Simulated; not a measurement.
# BSiF (triplet): PBE, r2SCAN, PBE0, B3LYP, wB97M-V, B2PLYP over vertical spin and charge gaps, cc-pVTZ

Aim: run BSiF (triplet) with these functionals over vertical spin and charge gaps, and hold them against the top wave-function level at the same points.

Program: an electronic-structure code, Gaussian basis. Level of theory: cc-pVTZ, all electrons in the functionals, frozen cores in the correlation of double hybrids and RPA. These are calculated values, not measurements.

The runs, in order: PBE, r2SCAN, PBE0, B3LYP, wB97M-V, B2PLYP, at charge 0, triplet; charge 0, singlet; charge 0, quintet; charge 1, doublet; charge 1, quartet.

10 further runs of the same task are left out: 4 for a known fault of the program, 6 set aside as unsound or not needed.

### Step 1. The geometry

The geometry is a PBE0/def2-TZVP stationary point (not a proven minimum).

3 atoms, charge 0, spin multiplicity 3.

Atoms are counted from 1 here; the program's logs count them from 0.

Bond lengths: F1–B2 1.280 Å, B2–Si3 1.896 Å. Angles: F1–B2–Si3 180.0°.

No dispersion term is added; wB97M-V holds VV10 nonlocal correlation. B3LYP takes the VWN-RPA correlation.

The geometry shown and the zero of energy belong to the point charge 0, triplet. The yardstick, UCCSDT(Q), and other wave-function levels (R restricted, U unrestricted, valence and pair active spaces) come from earlier runs.

### Step 2. PBE, charge 0, triplet

in.yaml reads:

```yaml
crystal:
  periodic: [false, false, false]
  atoms:
    - {symbol: F, position_ang: [0.000000, 0.000000, 1.485424]}
    - {symbol: B, position_ang: [0.000000, 0.000000, 0.205103]}
    - {symbol: Si, position_ang: [0.000000, 0.000000, -1.690526]}
basis:
  gaussian: {orbitals: cc-pVTZ}
magnetization: {spin_polarized: true, initial_magnetization: 2}
hamiltonian: {xc: {name: PBE}}
output: {orbitals: {seedname: orbitals}}
```

On the command line:

```
$ dft run in.yaml --threads 2 --pin off --events-out ev --progress --plain --max-ram 16896MiB --backend cuda --devices 0, --max-vram 18GiB
```

What it wrote (excerpt; [...] marks lines left out):

```text
Functional definition: PBE
  name "PBE"
  cite "Perdew, Burke & Ernzerhof, Phys. Rev. Lett. 77, 3865 (1996) doi:10.1103/PhysRevLett.77.3865"
  parent pbe
[...]
633 factors; their error is unknown
[...]
mean field -11262.84539659 eV, -413.9019340940 hartree, gradient 2.0e-5 eV, S^2 2.008913; 0 other end points of the search recorded, 0 dependent functions left out
reference -11262.84542581 eV, -413.9019351676 hartree; 15, 13 occupied and 79, 81 virtual orbitals, 633 factors
Total energy: -11262.84542581 eV, -413.9019351676 hartree
```

It took 1.5 s on 1 × H100 (card shared with other runs) with 2 threads of AMD EPYC 7R13, shared host; peak host memory 0.79 GiB.

From the report: ⟨S²⟩ of the determinant 2.009 (pure triplet: 2.00).

### Step 3. PBE, charge 0, singlet

Edit in.yaml of step 2 so:

```diff
@@ -8,3 +8,3 @@
   gaussian: {orbitals: cc-pVTZ}
-magnetization: {spin_polarized: true, initial_magnetization: 2}
+magnetization: {spin_polarized: true, initial_magnetization: 0}
 hamiltonian: {xc: {name: PBE}}
```

On the command line:

```
$ dft run in.yaml --threads 1 --pin off --events-out ev --progress --plain --max-ram 2816MiB --backend cpu
```

What it wrote (excerpt; [...] marks lines left out):

```text
Functional definition: PBE
  name "PBE"
  cite "Perdew, Burke & Ernzerhof, Phys. Rev. Lett. 77, 3865 (1996) doi:10.1103/PhysRevLett.77.3865"
  parent pbe
[...]
633 factors; their error is unknown
[...]
mean field -11262.63143109 eV, -413.8940710067 hartree, gradient 1.8e-5 eV, S^2 1.008428; 10 other end points of the search recorded, 0 dependent functions left out
reference -11262.63145912 eV, -413.8940720367 hartree; 14, 14 occupied and 80, 80 virtual orbitals, 633 factors
Total energy: -11262.63145912 eV, -413.8940720367 hartree
```

It took 9 s on 1 thread of AMD EPYC 7R13, shared host.

From the report: ⟨S²⟩ of the determinant 1.008 (pure singlet: 0.00). The determinant is far from a pure spin state, so its energy mixes those of several spin states (harmless only where they are near-degenerate, as at dissociation).

From charge 0, triplet: +20.6 kJ/mol.

### Step 4. PBE, charge 0, quintet

Edit in.yaml of step 3 so:

```diff
@@ -8,3 +8,3 @@
   gaussian: {orbitals: cc-pVTZ}
-magnetization: {spin_polarized: true, initial_magnetization: 0}
+magnetization: {spin_polarized: true, initial_magnetization: 4}
 hamiltonian: {xc: {name: PBE}}
```

On the command line:

```
$ dft run in.yaml --threads 2 --pin off --events-out ev --progress --plain --max-ram 16896MiB --backend cuda --devices 0, --max-vram 18GiB
```

What it wrote (excerpt; [...] marks lines left out):

```text
Functional definition: PBE
  name "PBE"
  cite "Perdew, Burke & Ernzerhof, Phys. Rev. Lett. 77, 3865 (1996) doi:10.1103/PhysRevLett.77.3865"
  parent pbe
[...]
633 factors; their error is unknown
[...]
mean field -11258.46643269 eV, -413.7410101389 hartree, gradient 2.9e-5 eV, S^2 6.003729; 4 other end points of the search recorded, 0 dependent functions left out
reference -11258.46646572 eV, -413.7410113525 hartree; 16, 12 occupied and 78, 82 virtual orbitals, 633 factors
Total energy: -11258.46646572 eV, -413.7410113525 hartree
```

Run time: 1.3 s. Hardware: 1 × H100 (card shared with other runs) with 2 threads of AMD EPYC 7R13, shared host; peak host memory 0.79 GiB.

From the report: ⟨S²⟩ of the determinant 6.004 (pure quintet: 6.00).

From charge 0, triplet: +422.5 kJ/mol.

### Step 5. PBE, charge 1, doublet

Edit in.yaml of step 4 so:

```diff
@@ -8,3 +8,4 @@
   gaussian: {orbitals: cc-pVTZ}
-magnetization: {spin_polarized: true, initial_magnetization: 4}
+total_charge: 1
+magnetization: {spin_polarized: true, initial_magnetization: 1}
 hamiltonian: {xc: {name: PBE}}
```

Same command.

What it wrote (excerpt; [...] marks lines left out):

```text
Functional definition: PBE
  name "PBE"
  cite "Perdew, Burke & Ernzerhof, Phys. Rev. Lett. 77, 3865 (1996) doi:10.1103/PhysRevLett.77.3865"
  parent pbe
[...]
633 factors; their error is unknown
[...]
mean field -11254.20325126 eV, -413.5843411109 hartree, gradient 6.7e-6 eV, S^2 0.754651; 5 other end points of the search recorded, 0 dependent functions left out
reference -11254.20328348 eV, -413.5843422951 hartree; 14, 13 occupied and 80, 81 virtual orbitals, 633 factors
Total energy: -11254.20328348 eV, -413.5843422951 hartree
```

Wall time 2.7 s (1 × H100 (card shared with other runs) with 2 threads of AMD EPYC 7R13, shared host); peak host memory 0.79 GiB.

From the report: ⟨S²⟩ of the determinant 0.755 (pure doublet: 0.75).

From charge 0, triplet: +833.8 kJ/mol.

### Step 6. PBE, charge 1, quartet

Edit in.yaml of step 5 so:

```diff
@@ -9,3 +9,3 @@
 total_charge: 1
-magnetization: {spin_polarized: true, initial_magnetization: 1}
+magnetization: {spin_polarized: true, initial_magnetization: 3}
 hamiltonian: {xc: {name: PBE}}
```

Launched as before.

What it wrote (excerpt; [...] marks lines left out):

```text
Functional definition: PBE
  name "PBE"
  cite "Perdew, Burke & Ernzerhof, Phys. Rev. Lett. 77, 3865 (1996) doi:10.1103/PhysRevLett.77.3865"
  parent pbe
[...]
633 factors; their error is unknown
[...]
mean field -11253.11989536 eV, -413.5445285157 hartree, gradient 8.6e-6 eV, S^2 3.752105; 0 other end points of the search recorded, 0 dependent functions left out
reference -11253.11993022 eV, -413.5445297969 hartree; 15, 12 occupied and 79, 82 virtual orbitals, 633 factors
Total energy: -11253.11993022 eV, -413.5445297969 hartree
```

Wall time 1.2 s (1 × H100 (card shared with other runs) with 2 threads of AMD EPYC 7R13, shared host); peak host memory 0.79 GiB.

From the report: ⟨S²⟩ of the determinant 3.752 (pure quartet: 3.75).

From charge 0, triplet: +938.4 kJ/mol.

### Step 7. r2SCAN, charge 0, triplet

in.yaml reads:

```yaml
crystal:
  periodic: [false, false, false]
  atoms:
    - {symbol: F, position_ang: [0.000000, 0.000000, 1.485424]}
    - {symbol: B, position_ang: [0.000000, 0.000000, 0.205103]}
    - {symbol: Si, position_ang: [0.000000, 0.000000, -1.690526]}
basis:
  gaussian: {orbitals: cc-pVTZ}
magnetization: {spin_polarized: true, initial_magnetization: 2}
hamiltonian: {xc: {name: r2SCAN}}
output: {forces: true}
```

Launched as before.

What it wrote:

```text
Functional definition: r2SCAN
  name "r2SCAN"
  cite "Furness, Kaplan, Ning, Perdew & Sun, J. Phys. Chem. Lett. 11, 8208 (2020) doi:10.1021/acs.jpclett.0c02405"
  cite "Furness, Kaplan, Ning, Perdew & Sun, J. Phys. Chem. Lett. 11, 9248 (2020) doi:10.1021/acs.jpclett.0c03077"
  parent r2scan
  parameter k0 = 0.174
  parameter k1 = 0.065
  parameter a1 = 4.9479
  exchange = r2scan_x(k0 = k0, k1 = k1, a1 = a1)
  correlation = r2scan_c
633 factors; their error is unknown
mean field evaluation 1: about -11266.8016 eV, gradient 1.8e1 eV
mean field evaluation 2: about -11264.9280 eV, gradient 2.8e1 eV
mean field evaluation 4: about -11268.2244 eV, gradient 1.0e0 eV
mean field evaluation 8: about -11268.2353 eV, gradient 4.9e-2 eV
mean field evaluation 16: about -11268.2012 eV, gradient 5.4e-5 eV
mean field -11268.20122055 eV, -414.0987569941 hartree, gradient 5.4e-5 eV, S^2 2.017901; 0 other end points of the search recorded, 0 dependent functions left out
the calculation of the forces begins
reference -11268.20123151 eV, -414.0987573969 hartree; 15, 13 occupied and 79, 81 virtual orbitals, 633 factors
Total energy: -11268.20123151 eV, -414.0987573969 hartree
Atom 0 at     0.000000     0.000000     1.485424 Å, force     0.000000    -0.000000     0.155465 eV/Å
Atom 1 at     0.000000     0.000000     0.205103 Å, force     0.000000    -0.000000    -0.020151 eV/Å
Atom 2 at     0.000000     0.000000    -1.690526 Å, force    -0.000000     0.000000    -0.135313 eV/Å
Dipole moment:    -0.000000    -0.000000     0.218921 e Å
```

Run time: 1.4 s. Hardware: 1 × H100 (card shared with other runs) with 2 threads of AMD EPYC 7R13, shared host; peak host memory 0.81 GiB.

From the report: ⟨S²⟩ of the determinant 2.018 (pure triplet: 2.00).

### Step 8. r2SCAN, charge 0, singlet

Edit in.yaml of step 7 so:

```diff
@@ -8,3 +8,3 @@
   gaussian: {orbitals: cc-pVTZ}
-magnetization: {spin_polarized: true, initial_magnetization: 2}
+magnetization: {spin_polarized: true, initial_magnetization: 0}
 hamiltonian: {xc: {name: r2SCAN}}
```

On the command line:

```
$ dft run in.yaml --threads 1 --pin off --events-out ev --progress --plain --max-ram 2816MiB --backend cpu
```

What it wrote:

```text
Functional definition: r2SCAN
  name "r2SCAN"
  cite "Furness, Kaplan, Ning, Perdew & Sun, J. Phys. Chem. Lett. 11, 8208 (2020) doi:10.1021/acs.jpclett.0c02405"
  cite "Furness, Kaplan, Ning, Perdew & Sun, J. Phys. Chem. Lett. 11, 9248 (2020) doi:10.1021/acs.jpclett.0c03077"
  parent r2scan
  parameter k0 = 0.174
  parameter k1 = 0.065
  parameter a1 = 4.9479
  exchange = r2scan_x(k0 = k0, k1 = k1, a1 = a1)
  correlation = r2scan_c
633 factors; their error is unknown
mean field evaluation 1: about -11265.8327 eV, gradient 1.8e1 eV
mean field evaluation 2: about -11263.0490 eV, gradient 3.1e1 eV
mean field evaluation 4: about -11267.0024 eV, gradient 3.9e0 eV
mean field evaluation 8: about -11267.0825 eV, gradient 2.0e0 eV
mean field evaluation 16: about -11268.0868 eV, gradient 1.1e-1 eV
mean field evaluation 32: about -11267.9155 eV, gradient 3.3e0 eV
mean field evaluation 64: about -11266.8912 eV, gradient 4.0e0 eV
mean field evaluation 96: about -11268.0544 eV, gradient 1.7e-5 eV
mean field -11268.05437090 eV, -414.0933603690 hartree, gradient 1.7e-5 eV, S^2 1.016748; 8 other end points of the search recorded, 0 dependent functions left out
the calculation of the forces begins
reference -11268.05438148 eV, -414.0933607577 hartree; 14, 14 occupied and 80, 80 virtual orbitals, 633 factors
Total energy: -11268.05438148 eV, -414.0933607577 hartree
Atom 0 at     0.000000     0.000000     1.485424 Å, force     0.000000    -0.000000     0.175034 eV/Å
Atom 1 at     0.000000     0.000000     0.205103 Å, force    -0.000000     0.000000     0.056492 eV/Å
Atom 2 at     0.000000     0.000000    -1.690526 Å, force     0.000000    -0.000000    -0.231526 eV/Å
Dipole moment:    -0.000000    -0.000000     0.217261 e Å
```

Wall time 21 s (1 thread of AMD EPYC 7R13, shared host).

From the report: ⟨S²⟩ of the determinant 1.017 (pure singlet: 0.00). The determinant is far from a pure spin state, so its energy mixes those of several spin states (harmless only where they are near-degenerate, as at dissociation).

From charge 0, triplet: +14.2 kJ/mol.

### Step 9. r2SCAN, charge 0, quintet

Edit in.yaml of step 8 so:

```diff
@@ -8,3 +8,3 @@
   gaussian: {orbitals: cc-pVTZ}
-magnetization: {spin_polarized: true, initial_magnetization: 0}
+magnetization: {spin_polarized: true, initial_magnetization: 4}
 hamiltonian: {xc: {name: r2SCAN}}
```

On the command line:

```
$ dft run in.yaml --threads 2 --pin off --events-out ev --progress --plain --max-ram 16896MiB --backend cuda --devices 0, --max-vram 18GiB
```

What it wrote:

```text
Functional definition: r2SCAN
  name "r2SCAN"
  cite "Furness, Kaplan, Ning, Perdew & Sun, J. Phys. Chem. Lett. 11, 8208 (2020) doi:10.1021/acs.jpclett.0c02405"
  cite "Furness, Kaplan, Ning, Perdew & Sun, J. Phys. Chem. Lett. 11, 9248 (2020) doi:10.1021/acs.jpclett.0c03077"
  parent r2scan
  parameter k0 = 0.174
  parameter k1 = 0.065
  parameter a1 = 4.9479
  exchange = r2scan_x(k0 = k0, k1 = k1, a1 = a1)
  correlation = r2scan_c
633 factors; their error is unknown
mean field evaluation 1: about -11261.4090 eV, gradient 2.2e1 eV
mean field evaluation 2: about -11257.3611 eV, gradient 3.4e1 eV
mean field evaluation 4: about -11263.9931 eV, gradient 3.5e0 eV
mean field evaluation 8: about -11264.0491 eV, gradient 5.2e-2 eV
mean field evaluation 16: about -11264.0146 eV, gradient 6.5e-5 eV
mean field -11264.01457211 eV, -413.9449005016 hartree, gradient 6.5e-5 eV, S^2 6.007099; 1 other end points of the search recorded, 0 dependent functions left out
the calculation of the forces begins
reference -11264.01458383 eV, -413.9449009326 hartree; 16, 12 occupied and 78, 82 virtual orbitals, 633 factors
Total energy: -11264.01458383 eV, -413.9449009326 hartree
Atom 0 at     0.000000     0.000000     1.485424 Å, force     0.000000    -0.000000     1.912949 eV/Å
Atom 1 at     0.000000     0.000000     0.205103 Å, force    -0.000000     0.000000    -1.038117 eV/Å
Atom 2 at     0.000000     0.000000    -1.690526 Å, force     0.000000    -0.000000    -0.874832 eV/Å
Dipole moment:    -0.000000    -0.000000    -0.220854 e Å
```

Wall time 1.5 s (1 × H100 (card shared with other runs) with 2 threads of AMD EPYC 7R13, shared host); peak host memory 0.81 GiB.

From the report: ⟨S²⟩ of the determinant 6.007 (pure quintet: 6.00).

From charge 0, triplet: +404.0 kJ/mol.

### Step 10. r2SCAN, charge 1, doublet

Edit in.yaml of step 9 so:

```diff
@@ -8,4 +8,4 @@
   gaussian: {orbitals: cc-pVTZ}
-magnetization: {spin_polarized: true, initial_magnetization: 4}
+total_charge: 1
+magnetization: {spin_polarized: true, initial_magnetization: 1}
 hamiltonian: {xc: {name: r2SCAN}}
-output: {forces: true}
```

The command is unchanged.

What it wrote (excerpt; [...] marks lines left out):

```text
Functional definition: r2SCAN
  name "r2SCAN"
  cite "Furness, Kaplan, Ning, Perdew & Sun, J. Phys. Chem. Lett. 11, 8208 (2020) doi:10.1021/acs.jpclett.0c02405"
  cite "Furness, Kaplan, Ning, Perdew & Sun, J. Phys. Chem. Lett. 11, 9248 (2020) doi:10.1021/acs.jpclett.0c03077"
  parent r2scan
[...]
633 factors; their error is unknown
[...]
mean field -11259.41098340 eV, -413.7757217369 hartree, gradient 1.6e-6 eV, S^2 0.837100; 7 other end points of the search recorded, 0 dependent functions left out
reference -11259.41099474 eV, -413.7757221539 hartree; 14, 13 occupied and 80, 81 virtual orbitals, 633 factors
Total energy: -11259.41099474 eV, -413.7757221539 hartree
```

It took 3.8 s on 1 × H100 (card shared with other runs) with 2 threads of AMD EPYC 7R13, shared host; peak host memory 0.81 GiB.

From the report: ⟨S²⟩ of the determinant 0.837 (pure doublet: 0.75).

From charge 0, triplet: +848.1 kJ/mol.

### Step 11. r2SCAN, charge 1, quartet

Edit in.yaml of step 10 so:

```diff
@@ -9,3 +9,3 @@
 total_charge: 1
-magnetization: {spin_polarized: true, initial_magnetization: 1}
+magnetization: {spin_polarized: true, initial_magnetization: 3}
 hamiltonian: {xc: {name: r2SCAN}}
```

The command is unchanged.

What it wrote (excerpt; [...] marks lines left out):

```text
Functional definition: r2SCAN
  name "r2SCAN"
  cite "Furness, Kaplan, Ning, Perdew & Sun, J. Phys. Chem. Lett. 11, 8208 (2020) doi:10.1021/acs.jpclett.0c02405"
  cite "Furness, Kaplan, Ning, Perdew & Sun, J. Phys. Chem. Lett. 11, 9248 (2020) doi:10.1021/acs.jpclett.0c03077"
  parent r2scan
[...]
633 factors; their error is unknown
[...]
mean field -11258.58751960 eV, -413.7454600005 hartree, gradient 3.9e-5 eV, S^2 3.753365; 0 other end points of the search recorded, 0 dependent functions left out
reference -11258.58753136 eV, -413.7454604329 hartree; 15, 12 occupied and 79, 82 virtual orbitals, 633 factors
Total energy: -11258.58753136 eV, -413.7454604329 hartree
```

Run time: 1.9 s. Hardware: 1 × H100 (card shared with other runs) with 2 threads of AMD EPYC 7R13, shared host; peak host memory 0.81 GiB.

From the report: ⟨S²⟩ of the determinant 3.753 (pure quartet: 3.75).

From charge 0, triplet: +927.6 kJ/mol.

### Step 12. PBE0, charge 0, triplet

Edit in.yaml of step 11 so:

```diff
@@ -8,4 +8,4 @@
   gaussian: {orbitals: cc-pVTZ}
-total_charge: 1
-magnetization: {spin_polarized: true, initial_magnetization: 3}
-hamiltonian: {xc: {name: r2SCAN}}
+magnetization: {spin_polarized: true, initial_magnetization: 2}
+hamiltonian: {xc: {name: PBE0}}
+output: {forces: true, orbitals: {seedname: orbitals}}
```

The command is unchanged.

What it wrote (excerpt; [...] marks lines left out):

```text
Functional definition: PBE0
  name "PBE0"
  cite "Adamo & Barone, J. Chem. Phys. 110, 6158 (1999) doi:10.1063/1.478522"
  cite "Perdew, Burke & Ernzerhof, Phys. Rev. Lett. 77, 3865 (1996) doi:10.1103/PhysRevLett.77.3865"
  parent pbe
[...]
642 factors; their error is unknown
[...]
mean field -11263.58510736 eV, -413.9291179633 hartree, gradient 4.1e-5 eV, S^2 2.010804; 0 other end points of the search recorded, 0 dependent functions left out
[...]
reference -11263.58512920 eV, -413.9291187659 hartree; 15, 13 occupied and 79, 81 virtual orbitals, 642 factors
Total energy: -11263.58512920 eV, -413.9291187659 hartree
Atom 0 at     0.000000     0.000000     1.485424 Å, force    -0.000000     0.000000    -0.048844 eV/Å
Atom 1 at     0.000000     0.000000     0.205103 Å, force     0.000000    -0.000000     0.115695 eV/Å
Atom 2 at     0.000000     0.000000    -1.690526 Å, force    -0.000000     0.000000    -0.066851 eV/Å
Dipole moment:    -0.000000    -0.000000     0.190492 e Å
```

It took 1.6 s on 1 × H100 (card shared with other runs) with 2 threads of AMD EPYC 7R13, shared host; peak host memory 0.81 GiB.

From the report: ⟨S²⟩ of the determinant 2.011 (pure triplet: 2.00).

### Step 13. PBE0, charge 0, singlet

Edit in.yaml of step 12 so:

```diff
@@ -8,3 +8,3 @@
   gaussian: {orbitals: cc-pVTZ}
-magnetization: {spin_polarized: true, initial_magnetization: 2}
+magnetization: {spin_polarized: true, initial_magnetization: 0}
 hamiltonian: {xc: {name: PBE0}}
```

On the command line:

```
$ dft run in.yaml --threads 1 --pin off --events-out ev --progress --plain --max-ram 2816MiB --backend cpu
```

What it wrote (excerpt; [...] marks lines left out):

```text
Functional definition: PBE0
  name "PBE0"
  cite "Adamo & Barone, J. Chem. Phys. 110, 6158 (1999) doi:10.1063/1.478522"
  cite "Perdew, Burke & Ernzerhof, Phys. Rev. Lett. 77, 3865 (1996) doi:10.1103/PhysRevLett.77.3865"
  parent pbe
[...]
642 factors; their error is unknown
[...]
mean field -11263.36096152 eV, -413.9208807556 hartree, gradient 5.8e-5 eV, S^2 1.010368; 3 other end points of the search recorded, 0 dependent functions left out
[...]
reference -11263.36098238 eV, -413.9208815223 hartree; 14, 14 occupied and 80, 80 virtual orbitals, 642 factors
Total energy: -11263.36098238 eV, -413.9208815223 hartree
Atom 0 at     0.000000     0.000000     1.485424 Å, force    -0.000000     0.000000    -0.040299 eV/Å
Atom 1 at     0.000000     0.000000     0.205103 Å, force     0.000000    -0.000000     0.186563 eV/Å
Atom 2 at     0.000000     0.000000    -1.690526 Å, force    -0.000000     0.000000    -0.146264 eV/Å
Dipole moment:    -0.000000    -0.000000     0.189341 e Å
```

It took 6.5 s on 1 thread of AMD EPYC 7R13, shared host.

From the report: ⟨S²⟩ of the determinant 1.010 (pure singlet: 0.00). The determinant is far from a pure spin state, so its energy mixes those of several spin states (harmless only where they are near-degenerate, as at dissociation).

From charge 0, triplet: +21.6 kJ/mol.

[end of part 1 of 3]
